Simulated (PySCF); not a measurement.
**BHSCl (SMILES S[B]Cl): UPBE0/STO-6G**

Aim: the energy change on altering one bond length of BHSCl at UPBE0/STO-6G, from 2 runs. 

The calculation is run with PySCF 2.14.0.

9 further runs of the same task are left out: 9 set aside as unsound or not needed.

### 1 The system as given

BHSCl: 4 atoms, total charge 0, spin state doublet. SMILES: `S[B]Cl`. Geometry: relaxed at PBE0-D4/def2-TZVP.

Bond lengths: S1–B2 1.766 Å, B2–Cl3 1.722 Å, S1–H4 1.344 Å. Angles: S1–B2–Cl3 124.8°, B2–S1–H4 96.3°.

### 2 A single-point energy at UPBE0/STO-6G

File calc.py:

```python
from pyscf import gto, dft

molecule = gto.Mole()
molecule.atom = '''
S      1.070341    -1.491183     1.004200
B     -0.566162     0.898943    -0.653467
Cl    -3.806097     1.164071    -0.807480
H      3.406987    -0.685782     0.418385
'''
molecule.verbose = 4
molecule.unit = 'bohr'
molecule.basis = 'sto-6g'
molecule.spin = 1
molecule.max_memory = 1860
molecule.build()

calc0 = dft.UKS(molecule)
calc0.xc = 'pbe0'
calc0.conv_tol = 1e-10
calc0.grids.level = 5
calc0.kernel()
if not calc0.converged:
    calc0 = calc0.newton().run(calc0.mo_coeff, calc0.mo_occ)

e_tot = calc0.e_tot
print('E = %.10f Eh' % e_tot)
```

The run is started by

```console
$ OMP_NUM_THREADS=1 python calc.py
```

Output:

```text
PySCF version 2.14.0

[INPUT] num. atoms = 4
[INPUT] num. electrons = 39
[INPUT] charge = 0
[INPUT] spin (= nelec alpha-beta = 2S) = 1
[INPUT] symmetry False subgroup None
[INPUT] Mole.unit = bohr
[INPUT] Symbol           X                Y                Z      unit          X                Y                Z       unit  Magmom
[INPUT]  1 S      0.566400065113  -0.789100060911   0.531399755206 AA    1.070341000000  -1.491183000000   1.004200000000 Bohr   0.0
[INPUT]  2 B     -0.299600028089   0.475700149516  -0.345799844488 AA   -0.566162000000   0.898943000000  -0.653467000000 Bohr   0.0
[INPUT]  3 Cl    -2.014099794951   0.615999845093  -0.427300014274 AA   -3.806097000000   1.164071000000  -0.807480000000 Bohr   0.0
[INPUT]  4 H      1.802899878301  -0.362900206059   0.221399807391 AA    3.406987000000  -0.685782000000   0.418385000000 Bohr   0.0

nuclear repulsion = 106.345088818713
number of shells = 14
number of NR pGTOs = 144
number of NR cGTOs = 24
basis = sto-6g
ecp = {}

******** <class 'pyscf.dft.uks.UKS'> ********
method = UKS
initial guess = minao
damping factor = 0
level_shift factor = 0
DIIS = <class 'pyscf.scf.diis.CDIIS'>
diis_start_cycle = 1
diis_space = 8
diis_damp = 0
SCF conv_tol = 1e-10
SCF conv_tol_grad = None
SCF max_cycles = 50
direct_scf = True
direct_scf_tol = 1e-13
number electrons alpha = 20  beta = 19
XC library pyscf.dft.libxc version 7.0.0
    S. Lehtola, C. Steigemann, M. J.T. Oliveira, and M. A.L. Marques.,  SoftwareX 7, 1–5 (2018)
XC functionals = pbe0
radial grids:
    Treutler-Ahlrichs [JCP 102, 346 (1995); DOI:10.1063/1.469408] (M4) radial grids

becke partition: Becke, JCP 88, 2547 (1988); DOI:10.1063/1.454033
pruning grids: <function nwchem_prune>
grids dens level: 5
symmetrized grids: False
atomic radii adjust function: <function treutler_atomic_radii_adjust>
small_rho_cutoff = 0
Set gradient conv threshold to 1e-05
tot grids = 152800
init E= -880.400432728558
[... the frontier-level lines of each cycle are left out ...]

cycle= 1 E= -880.443151903975  delta_E= -0.0427  |g|= 0.191  |ddm|= 1.93
cycle= 2 E= -880.441471049701  delta_E= 0.00168  |g|= 0.226  |ddm|= 0.734
cycle= 3 E= -880.480672142913  delta_E= -0.0392  |g|= 0.0251  |ddm|= 0.384
cycle= 4 E= -880.48145237522  delta_E= -0.00078  |g|= 0.00709  |ddm|= 0.0769
cycle= 5 E= -880.481545037486  delta_E= -9.27e-05  |g|= 0.00214  |ddm|= 0.0268
cycle= 6 E= -880.48155491757  delta_E= -9.88e-06  |g|= 0.000912  |ddm|= 0.00832
cycle= 7 E= -880.481557261821  delta_E= -2.34e-06  |g|= 0.000186  |ddm|= 0.00466
cycle= 8 E= -880.481557401109  delta_E= -1.39e-07  |g|= 2.91e-05  |ddm|= 0.00129
cycle= 9 E= -880.481557404665  delta_E= -3.56e-09  |g|= 3.62e-06  |ddm|= 0.000215
cycle= 10 E= -880.481557404707  delta_E= -4.18e-11  |g|= 6.84e-07  |ddm|= 2.28e-05
Extra cycle  E= -880.481557404709  delta_E= -2.27e-12  |g|= 3e-07  |ddm|= 2.44e-06
converged SCF energy = -880.481557404709  <S^2> = 0.75608424  2S+1 = 2.006075
E = -880.4815574047 Eh
```

Wall time 6 s (1 thread of Arm Neoverse V1, shared host); peak memory 0.22 GiB.

### 3 The distorted shape, same level

File geometry.xyz:

```xyz
4
BClHS
S      0.999415    -1.421522     0.970015
B     -0.299600     0.475700    -0.345800
Cl    -2.014100     0.616000    -0.427300
H      2.235915    -0.995322     0.660015
```

File job.py:

```python
from pyscf import gto, dft

mol = gto.M(
    atom='geometry.xyz',
    charge=0,
    basis='sto-6g',
    verbose=4,
    max_memory=1860,
    spin=1,
)

mf = dft.UKS(mol, xc='pbe0')
mf.grids.level = 5
mf.conv_tol = 1e-10
mf.kernel()
if not mf.converged:
    mf = mf.newton().run(mf.mo_coeff, mf.mo_occ)

etot = mf.e_tot
print('Final energy', etot)
```

The run is started by

```console
$ OMP_NUM_THREADS=1 python job.py
```

Output:

```text
PySCF version 2.14.0

[INPUT] num. atoms = 4
[INPUT] num. electrons = 39
[INPUT] charge = 0
[INPUT] spin (= nelec alpha-beta = 2S) = 1
[INPUT] symmetry False subgroup None
[INPUT] Mole.unit = angstrom
[INPUT] Symbol           X                Y                Z      unit          X                Y                Z       unit  Magmom
[INPUT]  1 S      0.999415000000  -1.421522000000   0.970015000000 AA    1.888620634782  -2.686287260044   1.833062686720 Bohr   0.0
[INPUT]  2 B     -0.299600000000   0.475700000000  -0.345800000000 AA   -0.566161946920   0.898942717456  -0.653467293875 Bohr   0.0
[INPUT]  3 Cl    -2.014100000000   0.616000000000  -0.427300000000 AA   -3.806097387486   1.164071292732  -0.807479973027 Bohr   0.0
[INPUT]  4 H      2.235915000000  -0.995322000000   0.660015000000 AA    4.225266987807  -1.880885985754   1.247247588105 Bohr   0.0

nuclear repulsion = 88.112957237276
number of shells = 14
number of NR pGTOs = 144
number of NR cGTOs = 24
basis = sto-6g
ecp = {}

******** <class 'pyscf.dft.uks.UKS'> ********
method = UKS
initial guess = minao
damping factor = 0
level_shift factor = 0
DIIS = <class 'pyscf.scf.diis.CDIIS'>
diis_start_cycle = 1
diis_space = 8
diis_damp = 0
SCF conv_tol = 1e-10
SCF conv_tol_grad = None
SCF max_cycles = 50
direct_scf = True
direct_scf_tol = 1e-13
number electrons alpha = 20  beta = 19
XC library pyscf.dft.libxc version 7.0.0
    S. Lehtola, C. Steigemann, M. J.T. Oliveira, and M. A.L. Marques.,  SoftwareX 7, 1–5 (2018)
XC functionals = pbe0
radial grids:
    Treutler-Ahlrichs [JCP 102, 346 (1995); DOI:10.1063/1.469408] (M4) radial grids

becke partition: Becke, JCP 88, 2547 (1988); DOI:10.1063/1.454033
pruning grids: <function nwchem_prune>
grids dens level: 5
symmetrized grids: False
atomic radii adjust function: <function treutler_atomic_radii_adjust>
small_rho_cutoff = 0
Set gradient conv threshold to 1e-05
tot grids = 152800
init E= -879.96019661805
[... the frontier-level lines of each cycle are left out ...]


cycle= 1 E= -880.20473766421  delta_E= -0.245  |g|= 0.318  |ddm|= 1.78
cycle= 2 E= -877.502024654526  delta_E=  2.7  |g|= 1.27  |ddm|= 2.92
cycle= 3 E= -880.30525451644  delta_E= -2.8  |g|= 0.123  |ddm|= 2.78
cycle= 4 E= -880.33571812919  delta_E= -0.0305  |g|= 0.0353  |ddm|= 0.503
cycle= 5 E= -880.338073168212  delta_E= -0.00236  |g|= 0.0223  |ddm|= 0.134
cycle= 6 E= -880.338907771359  delta_E= -0.000835  |g|= 0.0131  |ddm|= 0.0583
cycle= 7 E= -880.339526234585  delta_E= -0.000618  |g|= 0.00273  |ddm|= 0.0982
cycle= 8 E= -880.339549321947  delta_E= -2.31e-05  |g|= 0.000498  |ddm|= 0.016
cycle= 9 E= -880.33955087268  delta_E= -1.55e-06  |g|= 0.000147  |ddm|= 0.00489
cycle= 10 E= -880.339551032028  delta_E= -1.59e-07  |g|= 4.69e-05  |ddm|= 0.00181
cycle= 11 E= -880.3395510456  delta_E= -1.36e-08  |g|= 1.06e-05  |ddm|= 0.000554
cycle= 12 E= -880.339551046079  delta_E= -4.78e-10  |g|= 8.36e-07  |ddm|= 0.000102
cycle= 13 E= -880.339551046082  delta_E= -3.64e-12  |g|= 2.4e-07  |ddm|= 7.63e-06
Extra cycle  E= -880.339551046082  delta_E= 4.55e-13  |g|= 2.14e-07  |ddm|= 1.43e-06
converged SCF energy = -880.339551046082  <S^2> = 0.83152316  2S+1 = 2.0799261
Final energy -880.339551046082
```

Wall time 6.9 s (1 thread of Arm Neoverse V1, shared host); peak memory 0.22 GiB.

### 4 Results

Level: UPBE0/STO-6G.

```
                                                         quantity          value
                                        first shape: total energy  -880.48156 Eh
                                       first shape: dipole moment         2.46 D
                  first shape: HOMO energy (highest over α and β)       -3.57 eV
                   first shape: LUMO energy (lowest over α and β)        1.83 eV
                                                first shape: ⟨S²⟩          0.756
                                    distorted shape: total energy  -880.33955 Eh
                                   distorted shape: dipole moment         1.01 D
              distorted shape: HOMO energy (highest over α and β)       -3.26 eV
               distorted shape: LUMO energy (lowest over α and β)        0.01 eV
                                            distorted shape: ⟨S²⟩          0.832
energy change with the S1–B2 bond stretched from 1.766 to 2.649 Å       3.864 eV
```

**Reading.** With the S1–B2 bond stretched from 1.766 to 2.649 Å the energy rises by 3.86 eV (373 kJ/mol). The first shape isn't relaxed at this level, so the change isn't measured from a minimum. The minimal basis adds a large error of its own.
